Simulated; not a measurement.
Q: InSe in space group P6_3/mmc (No. 194; In on 4f, Se on 4f) is relaxed with the unnamed program at the r²SCAN+D4 level (PAW). What lattice parameters of the conventional cell result?

A: a = 4.027 Å, c = 17.059 Å.

Q: Give the free coordinates with the occupied sites.

A: In one choice of origin and axes:

| atom | site | symmetry | x | y | z |
|---|---|---|---|---|---|
| In | 4f | 3m. | 0.3333 | 0.6667 | 0.1682 |
| Se | 4f | 3m. | 0.6667 | 0.3333 | 0.0943 |

Q: Is it a metal or does it have a gap at this level?

A: A gap of 0.89 eV, direct.

Measured, for comparison: gap (eV) 1.17 [temperature not stated; as given in Sangtae Kim, Miso Lee, Changho Hong et al., Scientific Data (2020), doi:10.1038/s41597-020-00723-8] against 0.89. The calculation is for a static lattice.

The cell was relaxed with r²SCAN+D4 under the symmetry of its start. Spin–orbit coupling is left out.

Potentials: the later of the program's two PAW sets.
